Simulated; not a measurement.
**Bulk modulus B0 of some III–V compounds, all zinc-blende**

Method: HSE06-D3(BJ) (PAW). References are measured values corrected to a static lattice.

Values in GPa.

| solid | reference | HSE06-D3(BJ) | error (%) |
|---|---|---|---|
| zinc-blende InP | 72 | 76.5 | +6.2 |
| zinc-blende AlAs | 75 | 82.4 | +9.9 |
| zinc-blende GaP | 89.6 | 95.5 | +6.6 |
| zinc-blende BP | 176 (168–176) | 182 | +3.4 |
| zinc-blende InSb | 46.1 | 51.2 | +11.1 |
| zinc-blende InAs | 58.6 | 65.3 | +11.4 |
| cubic BN | 410 (388–410) | ? | ? |
| zinc-blende GaAs | 76.7 | 80.1 | +4.4 |

Task: Estimate the withheld HSE06-D3(BJ) value.

Result: The errors of the other rows run from +3.4 % to +11.4 %, with a median of +6.6 %; carried to the reference 410 it gives 437 GPa. The run gives 413 GPa (+0.7 %), -5.5 % from the estimate, outside the range of the other rows; the row was drawn at random, and such an estimate is rough. Over these 8 solids the mean error is +6.7 %, the mean absolute error 6.7 % (median 6.4 %), and the worst case zinc-blende InAs at +11.4 %; the value is above the reference in 8 of 8 cases.

All these references are brought to a static lattice.

Spin–orbit coupling is left out, also for the solids with elements from indium on (zinc-blende InP, zinc-blende InSb, zinc-blende InAs); its size isn't shown.

Brackets give the range of the sources taken for a reference, where it is wide; it can hold other temperatures.

Differences are worked out from the printed values.

Each level is taken at its own relaxed cell. The program's density-functional and Hartree–Fock values are scalar-relativistic unless marked +SOC, with PAW data made under PBE.

Not in this set, of the III–V compounds with a reference value in our tables and a result at some level: 3 for a reference at room or unstated temperature; 1 for a high-temperature or high-pressure phase; 1 for sources at odds. These can be a level's best or worst cases. At least 2 more with a reference value are held back for tests. Solids without a released value at any level aren't counted. Layered and molecular crystals are counted apart.

References as tabulated in Mejia-Rodriguez and Trickey (2018), arXiv:1807.09216; Goldzak et al. (2022), arXiv:2208.04865.
